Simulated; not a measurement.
Wurtzite GaN, relaxed (plane waves) with several semilocal functionals. Each gives its own volume and its own elastic constant C11:

| level | V0 (Å³/atom) | elastic constant C11 (GPa) | ln V0 | ln C11 |
|---|---|---|---|---|
| LDA | 11.050 | 367.7 | 2.4024 | 5.9073 |
| r²SCAN+rVV10 | 11.299 | 365.9 | 2.4247 | 5.9024 |
| r²SCAN | 11.370 | 363.0 | 2.4310 | 5.8944 |
| PBEsol | 11.371 | 344.4 | 2.4311 | 5.8418 |
| PBE | 11.757 | 323.8 | 2.4644 | 5.7801 |
| RPBE | 12.037 | 307.8 | 2.4880 | 5.7295 |

Q: Fit a straight line to ln C11 against ln V0. What does it predict for revPBE, whose volume is 11.959 Å³/atom?

A: With x = ln V0 and y = ln C11: means 2.44027 and 5.84258; Σ(Δx Δy) = -0.01076, Σ(Δx²) = 0.004707, so the slope is -2.29. At x = 2.4815 the line gives y = 5.84258 + (-2.29) × (2.4815 − 2.44027) = 5.7482, or 313.6 GPa. The run with revPBE gives 312.1 GPa, -0.5 % from the line. The rows used scatter about it by up to 3.1 %, while the largest value lies 19 % above the smallest.

Measured: 390 GPa (measured, temperature not stated, not corrected to a static lattice, our sources range from 359 to 390; as tabulated in Oses et al. (2018), arXiv:1811.08464).

The program's density-functional and Hartree–Fock values are scalar-relativistic unless marked +SOC, with PAW data made under PBE.

The program is an electronic-structure code.
